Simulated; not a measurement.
**BH₄+ (singlet): correlated methods under varied settings**

Aim: run BH₄+ (singlet) at one geometry under a spread of methods and options, and see what each costs and gives.

Computed with an electronic-structure code, Gaussian basis. Level: the settings change from run to run.

13 further runs of the same task are left out: 5 that didn't finish, 8 set aside as unsound or not needed.

### Step 1. What is computed

The geometry is a PBE0/def2-TZVP stationary point (not a proven minimum) of the parent state, kept for this charge and spin.

5 atoms, charge 1, spin multiplicity 1.

Atoms are counted from 1 here; the program's logs count them from 0.

Bond lengths: B1–H2 1.256 Å, B1–H3 1.256 Å, B1–H4 1.256 Å, B1–H5 1.256 Å. Angles: H2–B1–H3 65.3°, H2–B1–H4 135.2°, H2–B1–H5 135.2°, H3–B1–H4 135.2°, H3–B1–H5 135.2°, H4–B1–H5 65.3°.

### Step 2. CASSCF(4,6)/cc-pVDZ

in.yaml reads:

```yaml
crystal:
  periodic: [false, false, false]
  atoms:
    - {symbol: B, position_ang: [0.000000, 0.000000, 0.000000]}
    - {symbol: H, position_ang: [0.472475, 0.486295, 1.057304]}
    - {symbol: H, position_ang: [-0.485791, -0.470884, 1.058245]}
    - {symbol: H, position_ang: [-0.471913, 0.471402, -1.064277]}
    - {symbol: H, position_ang: [0.485229, -0.486813, -1.051272]}
basis:
  gaussian: {orbitals: cc-pVDZ}
total_charge: 1
correlation: {active_space: {window: {electrons: 4, orbitals: 6}}}
```

Launch:

```sh
$ dft run in.yaml --threads 1 --pin off --events-out ev --progress --plain --max-ram 2393MiB
```

The log of the run:

```text
Functional definition: HF
  name "HF"
  cite "Fock, Z. Phys. 61, 126 (1930) doi:10.1007/BF01340294"
  parent pbe
  exchange = exact_x
  correlation = 0
305 factors; integrals over basis functions are off by at most 1.7e-3 eV
mean field evaluation 1: about -717.1674 eV, gradient 1.5e1 eV
mean field evaluation 2: about -717.1672 eV, gradient 1.5e1 eV
mean field evaluation 4: about -718.0210 eV, gradient 4.7e-1 eV
mean field evaluation 8: about -718.0222 eV, gradient 2.9e-6 eV
mean field evaluation 16: about -718.6867 eV, gradient 1.9e-4 eV
mean field evaluation 32: about -718.0222 eV, gradient 1.7e-6 eV
mean field -718.68674208 eV, -26.4112506282 hartree, gradient 1.2e-6 eV, S^2 0.000000; 5 other end points of the search recorded, 0 dependent functions left out
reference -718.68674208 eV, -26.4112506282 hartree; 4, 4 occupied and 30, 30 virtual orbitals, 305 factors
state -721.23761526 eV, -26.5049934882 hartree
Total energy: -721.23761526 eV, -26.5049934882 hartree
```

Wall time 4.8 s (1 thread of Intel Xeon at 2.50GHz, shared host).

From the report: 225 determinants; active occupations 1.97, 1.00, 1.00, 0.02, 0.01, 0.01.

### Step 3. CISD/cc-pVDZ

Edit in.yaml of step 2 so:

```diff
@@ -11,2 +11,3 @@
 total_charge: 1
-correlation: {active_space: {window: {electrons: 4, orbitals: 6}}}
+correlation: {active_space: {ras: {orbitals: [3, 0, 30], electrons: 6, max_holes: 2, max_particles: 2}, fixed_orbitals: true}}
+accuracy: high
```

The command is unchanged.

The log of the run:

```text
Functional definition: HF
  name "HF"
  cite "Fock, Z. Phys. 61, 126 (1930) doi:10.1007/BF01340294"
  parent pbe
  exchange = exact_x
  correlation = 0
730 factors; integrals over basis functions are off by at most 2.2e-9 eV
mean field evaluation 1: about -717.1674 eV, gradient 1.5e1 eV
mean field evaluation 2: about -717.1672 eV, gradient 1.5e1 eV
mean field evaluation 4: about -718.0211 eV, gradient 4.7e-1 eV
mean field evaluation 8: about -718.0223 eV, gradient 1.1e-2 eV
mean field evaluation 16: about -718.0222 eV, gradient 5.1e-7 eV
mean field evaluation 32: about -718.6867 eV, gradient 1.9e-8 eV
mean field -718.68674331 eV, -26.4112506732 hartree, gradient 1.9e-8 eV, S^2 0.000000; 5 other end points of the search recorded, 0 dependent functions left out
reference -718.68674331 eV, -26.4112506732 hartree; 4, 4 occupied and 30, 30 virtual orbitals, 730 factors
state -722.74622387 eV, -26.5604338323 hartree
Total energy: -722.74622387 eV, -26.5604338323 hartree
```

Run time: 2.8 s. Hardware: 1 thread of Intel Xeon at 2.50GHz, shared host.

From the report: 5,461 determinants.

### Step 4. HF/cc-pVDZ

Edit in.yaml of step 3 so:

```diff
@@ -11,3 +11,4 @@
 total_charge: 1
-correlation: {active_space: {ras: {orbitals: [3, 0, 30], electrons: 6, max_holes: 2, max_particles: 2}, fixed_orbitals: true}}
-accuracy: high
+magnetization: {spin_polarized: false}
+hamiltonian: {xc: hf}
+output: {forces: true, orbitals: {seedname: orbitals}}
```

Launched as before.

The log of the run:

```text
Functional definition: HF
  name "HF"
  cite "Fock, Z. Phys. 61, 126 (1930) doi:10.1007/BF01340294"
  parent pbe
  exchange = exact_x
  correlation = 0
305 factors; integrals over basis functions are off by at most 1.7e-3 eV
mean field evaluation 1: about -717.1674 eV, gradient 1.5e1 eV
mean field evaluation 2: about -717.1672 eV, gradient 1.5e1 eV
mean field evaluation 4: about -718.0210 eV, gradient 4.7e-1 eV
mean field evaluation 8: about -718.0222 eV, gradient 1.8e-5 eV
mean field evaluation 16: about -718.6867 eV, gradient 1.9e-4 eV
mean field evaluation 32: about -718.0222 eV, gradient 1.7e-5 eV
mean field -718.68674208 eV, -26.4112506282 hartree, gradient 7.7e-6 eV, S^2 0.000000; 4 other end points of the search recorded, 0 dependent functions left out
the calculation of the forces begins
reference -718.68674208 eV, -26.4112506282 hartree; 4, 4 occupied and 30, 30 virtual orbitals, 305 factors
WARN: the results are in doubt because the forces break the atoms' symmetry
Total energy: -718.68674208 eV, -26.4112506282 hartree
Atom 0 at     0.000000     0.000000     0.000000 Å, force    -0.000000     0.000000     0.000004 eV/Å
Atom 1 at     0.472475     0.486295     1.057304 Å, force     2.036203    -2.242094     0.274778 eV/Å
Atom 2 at    -0.485791    -0.470884     1.058245 Å, force    -2.039295     2.245672     0.216434 eV/Å
Atom 3 at    -0.471913     0.471402    -1.064277 Å, force    -2.038835    -2.243467    -0.242121 eV/Å
Atom 4 at     0.485229    -0.486813    -1.051272 Å, force     2.041927     2.239889    -0.249095 eV/Å
Dipole moment:     0.000000    -0.000000    -0.000000 e Å
In doubt: the forces break the atoms' symmetry
```

It took 1.2 s on 1 thread of Intel Xeon at 2.50GHz, shared host.

The program marks this result as in doubt; its last lines say why.

### Step 5. CASSCF(4,9)/cc-pVDZ

Edit in.yaml of step 4 so:

```diff
@@ -11,4 +11,3 @@
 total_charge: 1
-magnetization: {spin_polarized: false}
-hamiltonian: {xc: hf}
-output: {forces: true, orbitals: {seedname: orbitals}}
+hamiltonian: {pseudopotentials: {relativity: scalar}}
+correlation: {active_space: {window: {electrons: 4, orbitals: 9}}}
```

Launched as before.

The log of the run:

```text
Functional definition: HF
  name "HF"
  cite "Fock, Z. Phys. 61, 126 (1930) doi:10.1007/BF01340294"
  parent pbe
  exchange = exact_x
  correlation = 0
305 factors; integrals over basis functions are off by at most 1.7e-3 eV
mean field evaluation 1: about -717.3412 eV, gradient 1.5e1 eV
mean field evaluation 2: about -717.3410 eV, gradient 1.5e1 eV
mean field evaluation 4: about -718.1946 eV, gradient 4.7e-1 eV
mean field evaluation 8: about -718.1958 eV, gradient 3.5e-3 eV
mean field evaluation 16: about -718.7958 eV, gradient 3.8e0 eV
mean field evaluation 32: about -718.1978 eV, gradient 2.7e-2 eV
mean field -718.86024774 eV, -26.4176268434 hartree, gradient 1.2e-6 eV, S^2 0.000000; 4 other end points of the search recorded, 0 dependent functions left out
reference -718.86024774 eV, -26.4176268434 hartree; 4, 4 occupied and 30, 30 virtual orbitals, 305 factors
state -721.80175778 eV, -26.5257253434 hartree
Total energy: -721.80175778 eV, -26.5257253434 hartree
Relativity: scalar
```

Run time: 11 s. Hardware: 1 thread of Intel Xeon at 2.50GHz, shared host.

From the report: 1,296 determinants; active occupations 1.96, 1.00, 1.00, 0.02, 0.01, 0.01, 0.01, 0.00, 0.00.

### Step 6. CASCI(6,5)/6-31G

Edit in.yaml of step 5 so:

```diff
@@ -9,5 +9,5 @@
 basis:
-  gaussian: {orbitals: cc-pVDZ}
+  gaussian: {orbitals: 6-31G}
 total_charge: 1
-hamiltonian: {pseudopotentials: {relativity: scalar}}
-correlation: {active_space: {window: {electrons: 4, orbitals: 9}}}
+correlation: {active_space: {window: {electrons: 6, orbitals: 5}, fixed_orbitals: true, states: [{multiplicity: 1, weights: [1, 1]}]}}
+output: {forces: true}
```

Launched as before.

The log of the run:

```text
Functional definition: HF
  name "HF"
  cite "Fock, Z. Phys. 61, 126 (1930) doi:10.1007/BF01340294"
  parent pbe
  exchange = exact_x
  correlation = 0
390 factors; integrals over basis functions are off by at most 1.1e-7 eV
mean field evaluation 1: about -716.5837 eV, gradient 1.3e1 eV
mean field evaluation 2: about -716.5823 eV, gradient 1.3e1 eV
mean field evaluation 4: about -717.2634 eV, gradient 3.4e-1 eV
mean field evaluation 8: about -717.2642 eV, gradient 8.6e-3 eV
mean field evaluation 16: about -717.4708 eV, gradient 1.9e0 eV
mean field evaluation 32: about -717.2642 eV, gradient 1.5e-5 eV
mean field -717.93480522 eV, -26.3836174582 hartree, gradient 2.1e-6 eV, S^2 0.000000; 5 other end points of the search recorded, 0 dependent functions left out
reference -717.93480522 eV, -26.3836174582 hartree; 4, 4 occupied and 13, 13 virtual orbitals, 390 factors
state -719.22464785 eV, -26.4310183007 hartree
state -717.27817833 eV, -26.3594868650 hartree
the calculation of the forces begins
WARN: the results are in doubt because the forces break the atoms' symmetry
Total energy: -718.25141309 eV, -26.3952525828 hartree
Atom 0 at     0.000000     0.000000     0.000000 Å, force    -0.000000     0.000000     0.000041 eV/Å
Atom 1 at     0.472475     0.486295     1.057304 Å, force     0.290380    -0.167846    -0.088409 eV/Å
Atom 2 at    -0.485791    -0.470884     1.058245 Å, force    -0.289229     0.166514    -0.094493 eV/Å
Atom 3 at    -0.471913     0.471402    -1.064277 Å, force    -0.290566    -0.166209     0.090820 eV/Å
Atom 4 at     0.485229    -0.486813    -1.051272 Å, force     0.289415     0.167541     0.092040 eV/Å
Dipole moment:     0.000000    -0.000000    -0.000002 e Å
In doubt: the forces break the atoms' symmetry
```

Wall time 1.1 s (1 thread of Intel Xeon at 2.50GHz, shared host).

From the report: 52 determinants; active occupations (of the averaged states) 1.99, 1.99, 1.13, 0.89, 0.01. The program marks this result as in doubt; its last lines say why.

### Step 7. CCSD on RHF/cc-pVDZ

Edit in.yaml of step 6 so:

```diff
@@ -9,5 +9,5 @@
 basis:
-  gaussian: {orbitals: 6-31G}
+  gaussian: {orbitals: cc-pVDZ}
 total_charge: 1
-correlation: {active_space: {window: {electrons: 6, orbitals: 5}, fixed_orbitals: true, states: [{multiplicity: 1, weights: [1, 1]}]}}
-output: {forces: true}
+magnetization: {spin_polarized: false}
+correlation: {method: ccsd, electrons: outside_noble_gas}
```

The command is unchanged.

The log of the run:

```text
Functional definition: HF
  name "HF"
  cite "Fock, Z. Phys. 61, 126 (1930) doi:10.1007/BF01340294"
  parent pbe
  exchange = exact_x
  correlation = 0
305 factors; integrals over basis functions are off by at most 1.7e-3 eV
mean field evaluation 1: about -717.1674 eV, gradient 1.5e1 eV
mean field evaluation 2: about -717.1672 eV, gradient 1.5e1 eV
mean field evaluation 4: about -718.0210 eV, gradient 4.7e-1 eV
mean field evaluation 8: about -718.0222 eV, gradient 2.9e-6 eV
mean field evaluation 16: about -718.6867 eV, gradient 1.9e-4 eV
mean field evaluation 32: about -718.2214 eV, gradient 2.1e0 eV
mean field evaluation 64: about -717.9948 eV, gradient 2.5e0 eV
mean field -718.68674208 eV, -26.4112506282 hartree, gradient 1.2e-6 eV, S^2 0.000000; 6 other end points of the search recorded, 0 dependent functions left out; unrestricted orbitals would lower it
mean field evaluation 96: about -720.8133 eV, gradient 1.5e-4 eV
determinant -718.68674208 eV, -26.4112506282 hartree, with singles and doubles -723.08412913 eV, -26.5728516215 hartree
determinant -718.02224425 eV, -26.3868307834 hartree, with singles and doubles -721.93882832 eV, -26.5307625932 hartree
unrestricted determinant -720.81326406 eV, -26.4893988695 hartree, S^2 1.0178
1 core orbitals not correlated: weight in the atoms' cores, before any rotation towards them, 1.000 or more for the frozen orbitals, at most 0.000 for the correlated occupied ones
reference -718.68674208 eV, -26.4112506282 hartree; 3, 3 occupied and 30, 30 virtual orbitals, 305 factors
second order -3.17574001 eV of doubles, -0.00000000 eV of singles
cycle   1  -4.33739524 eV  change   -1.4e-1 eV  update   2.9e-2
cycle   2  -4.34610119 eV  change   -8.7e-3 eV  update   7.1e-3
cycle   3  -4.35010958 eV  change   -4.0e-3 eV  update   3.3e-3
cycle   4  -4.35496869 eV  change   -4.9e-3 eV  update   2.3e-3
cycle   5  -4.36152538 eV  change   -6.6e-3 eV  update   1.6e-3
cycle   6  -4.36482335 eV  change   -3.3e-3 eV  update   6.4e-4
cycle   7  -4.36514391 eV  change   -3.2e-4 eV  update   1.7e-4
cycle   8  -4.36518546 eV  change   -4.2e-5 eV  update   8.1e-5
cycle   9  -4.36516821 eV  change    1.7e-5 eV  update   5.7e-5
cycle  10  -4.36512347 eV  change    4.5e-5 eV  update   4.2e-5
cycle  11  -4.36511238 eV  change    1.1e-5 eV  update   2.1e-5
cycle  12  -4.36511286 eV  change   -4.7e-7 eV  update   7.0e-6
WARN: the results are in doubt because among natural orbitals full CI differs from the method by -0.224 eV
Total energy: -723.05185494 eV, -26.5716655669 hartree
In doubt: among natural orbitals full CI differs from the method by -0.224 eV
```

It took 2.5 s on 1 thread of Intel Xeon at 2.50GHz, shared host.

From the report: correlation -4.3651 eV; T1 0.023; largest double amplitude 0.50. Mind the lines of doubt at the end of the log.

### Step 8. BCCD/STO-3G

Edit in.yaml of step 7 so:

```diff
@@ -9,5 +9,8 @@
 basis:
-  gaussian: {orbitals: cc-pVDZ}
+  gaussian: {orbitals: STO-3G}
 total_charge: 1
 magnetization: {spin_polarized: false}
-correlation: {method: ccsd, electrons: outside_noble_gas}
+hamiltonian: {xc: {name: r2SCAN}}
+correlation: {method: bccd, electrons: all, diis_vectors: 4}
+scf: {omitted_lower_state_checks: [cluster_reference]}
+output: {forces: true}
```

Launched as before.

The log of the run:

```text
Functional definition: r2SCAN
  name "r2SCAN"
  cite "Furness, Kaplan, Ning, Perdew & Sun, J. Phys. Chem. Lett. 11, 8208 (2020) doi:10.1021/acs.jpclett.0c02405"
  cite "Furness, Kaplan, Ning, Perdew & Sun, J. Phys. Chem. Lett. 11, 9248 (2020) doi:10.1021/acs.jpclett.0c03077"
  parent r2scan
  parameter k0 = 0.174
  parameter k1 = 0.065
  parameter a1 = 4.9479
  exchange = r2scan_x(k0 = k0, k1 = k1, a1 = a1)
  correlation = r2scan_c
these checks for a lower state are left out or cut short: cluster_reference
112 factors; integrals over basis functions are off by at most 1.7e-5 eV
mean field evaluation 1: about -714.0595 eV, gradient 9.2e0 eV
mean field evaluation 2: about -713.9984 eV, gradient 9.2e0 eV
mean field evaluation 4: about -712.3100 eV, gradient 2.1e1 eV
mean field evaluation 8: about -715.9039 eV, gradient 4.6e-2 eV
mean field evaluation 16: about -714.5012 eV, gradient 3.4e-1 eV
mean field evaluation 32: about -714.9014 eV, gradient 3.1e0 eV
mean field -715.88752699 eV, -26.3083813707 hartree, gradient 1.1e-6 eV, S^2 0.000000; 4 other end points of the search recorded, 0 dependent functions left out; unrestricted orbitals would lower it
reference -709.37156202 eV, -26.0689240750 hartree; 4, 4 occupied and 5, 5 virtual orbitals, 112 factors
second order -1.74180721 eV of doubles, -0.03251898 eV of singles
cycle   1  -2.29861672 eV  change   -5.3e-1 eV  update   8.4e-2
cycle   2  -2.69495707 eV  change   -4.0e-1 eV  update   5.3e-2
cycle   3  -2.79265143 eV  change   -9.8e-2 eV  update   3.6e-2
cycle   4  -2.99075410 eV  change   -2.0e-1 eV  update   2.7e-2
cycle   5  -2.97922627 eV  change    1.2e-2 eV  update   9.2e-3
cycle   6  -3.02150453 eV  change   -4.2e-2 eV  update   4.5e-3
cycle   7  -3.00972932 eV  change    1.2e-2 eV  update   1.5e-3
cycle   8  -3.01180881 eV  change   -2.1e-3 eV  update   3.0e-4
cycle   9  -3.01063081 eV  change    1.2e-3 eV  update   1.6e-4
cycle  10  -3.01063311 eV  change   -2.3e-6 eV  update   2.0e-5
cycle  11  -3.01064527 eV  change   -1.2e-5 eV  update   3.6e-6
cycle  12  -3.01064550 eV  change   -2.3e-7 eV  update   1.3e-6
WARN: the results are in doubt because among natural orbitals full CI differs from the method by -0.098 eV
the calculation of the forces begins
WARN: the results are in doubt because the forces break the atoms' symmetry
Total energy: -712.38220753 eV, -26.1795632565 hartree
Atom 0 at     0.000000     0.000000     0.000000 Å, force    -0.000000     0.000000    -0.000000 eV/Å
Atom 1 at     0.472475     0.486295     1.057304 Å, force     1.888266     0.121071    -0.073141 eV/Å
Atom 2 at    -0.485791    -0.470884     1.058245 Å, force    -1.887207    -0.122297    -0.095132 eV/Å
Atom 3 at    -0.471913     0.471402    -1.064277 Å, force    -1.888123     0.124339     0.071354 eV/Å
Atom 4 at     0.485229    -0.486813    -1.051272 Å, force     1.887064    -0.123114     0.096919 eV/Å
Dipole moment:    -0.000000     0.000000     0.000000 e Å
In doubt: the forces break the atoms' symmetry
In doubt: among natural orbitals full CI differs from the method by -0.098 eV
Checks for a lower state left out: cluster_reference
```

It took 4.4 s on 1 thread of Intel Xeon at 2.50GHz, shared host.

From the report: correlation -3.0106 eV; largest double amplitude 0.65. Mind the lines of doubt at the end of the log.

### Step 9. CCSDT on RHF/aug-cc-pVDZ

Edit in.yaml of step 8 so:

```diff
@@ -9,8 +9,6 @@
 basis:
-  gaussian: {orbitals: STO-3G}
+  gaussian: {orbitals: aug-cc-pVDZ}
 total_charge: 1
 magnetization: {spin_polarized: false}
-hamiltonian: {xc: {name: r2SCAN}}
-correlation: {method: bccd, electrons: all, diis_vectors: 4}
-scf: {omitted_lower_state_checks: [cluster_reference]}
-output: {forces: true}
+correlation: {method: ccsdt, electrons: outside_noble_gas}
+scf: {lower_state_search: full}
```

The command is unchanged.

The log of the run:

```text
Functional definition: HF
  name "HF"
  cite "Fock, Z. Phys. 61, 126 (1930) doi:10.1007/BF01340294"
  parent pbe
  exchange = exact_x
  correlation = 0
962 factors; integrals over basis functions are off by at most 1.7e-7 eV
mean field evaluation 1: about -717.0941 eV, gradient 1.6e1 eV
mean field evaluation 2: about -717.0919 eV, gradient 1.6e1 eV
mean field evaluation 4: about -718.0631 eV, gradient 5.3e-1 eV
mean field evaluation 8: about -718.0645 eV, gradient 2.0e-5 eV
mean field evaluation 16: about -718.7199 eV, gradient 1.9e-4 eV
mean field evaluation 32: about -718.0645 eV, gradient 1.8e-6 eV
mean field evaluation 64: about -718.7199 eV, gradient 1.4e-1 eV
mean field -718.71993883 eV, -26.4124705860 hartree, gradient 1.2e-6 eV, S^2 0.000000; 6 other end points of the search recorded, 0 dependent functions left out; unrestricted orbitals would lower it
mean field evaluation 96: about -720.6483 eV, gradient 2.2e0 eV
determinant -718.71993883 eV, -26.4124705860 hartree, with singles and doubles -723.21199849 eV, -26.5775507337 hartree
determinant -718.06452756 eV, -26.3883846661 hartree, with singles and doubles -722.07829595 eV, -26.5358879338 hartree
unrestricted determinant -720.86133809 eV, -26.4911655573 hartree, S^2 1.0194
1 core orbitals not correlated: weight in the atoms' cores, before any rotation towards them, 1.000 or more for the frozen orbitals, at most 0.000 for the correlated occupied ones
reference -718.71993883 eV, -26.4124705860 hartree; 3, 3 occupied and 55, 55 virtual orbitals, 962 factors
second order -3.26620346 eV of doubles, -0.00000000 eV of singles
cycle   1  -3.87726053 eV  change   -6.1e-1 eV  update   8.5e-2
cycle   2  -4.36862656 eV  change   -4.9e-1 eV  update   6.0e-2
cycle   3  -4.44037396 eV  change   -7.2e-2 eV  update   4.4e-2
cycle   4  -4.60540268 eV  change   -1.7e-1 eV  update   4.1e-2
cycle   5  -4.98076115 eV  change   -3.8e-1 eV  update   3.2e-2
cycle   6  -4.92576021 eV  change    5.5e-2 eV  update   1.2e-2
cycle   7  -5.06768125 eV  change   -1.4e-1 eV  update   9.4e-3
cycle   8  -4.98542565 eV  change    8.2e-2 eV  update   5.8e-3
cycle   9  -5.01787067 eV  change   -3.2e-2 eV  update   3.3e-3
cycle  10  -5.01623927 eV  change    1.6e-3 eV  update   4.3e-4
cycle  11  -5.01486050 eV  change    1.4e-3 eV  update   2.0e-4
cycle  12  -5.01456093 eV  change    3.0e-4 eV  update   4.2e-5
cycle  13  -5.01486613 eV  change   -3.1e-4 eV  update   3.3e-5
cycle  14  -5.01484206 eV  change    2.4e-5 eV  update   5.6e-6
cycle  15  -5.01483889 eV  change    3.2e-6 eV  update   1.7e-6
cycle  16  -5.01483828 eV  change    6.1e-7 eV  update   6.7e-7
cycle  17  -5.01483655 eV  change    1.7e-6 eV  update   2.8e-7
cycle  18  -5.01483820 eV  change   -1.7e-6 eV  update   2.2e-7
cycle  19  -5.01483764 eV  change    5.6e-7 eV  update   1.1e-7
cycle  20  -5.01483815 eV  change   -5.1e-7 eV  update   2.3e-7
cycle  21  -5.01483782 eV  change    3.3e-7 eV  update   9.6e-8
cycle  22  -5.01483783 eV  change   -1.1e-8 eV  update   5.5e-8
WARN: these amplitudes may be one of several solutions (largest doubles amplitude 0.98, level shift 0.00 eV)
Total energy: -723.73477666 eV, -26.5967624772 hartree
```

Wall time 20 s (1 thread of Intel Xeon at 2.50GHz, shared host).

From the report: correlation -5.0148 eV; T1 0.036; largest double amplitude 0.98. The report flags that the cluster equations may have other roots.

(Part 1 of 2 ends here.)
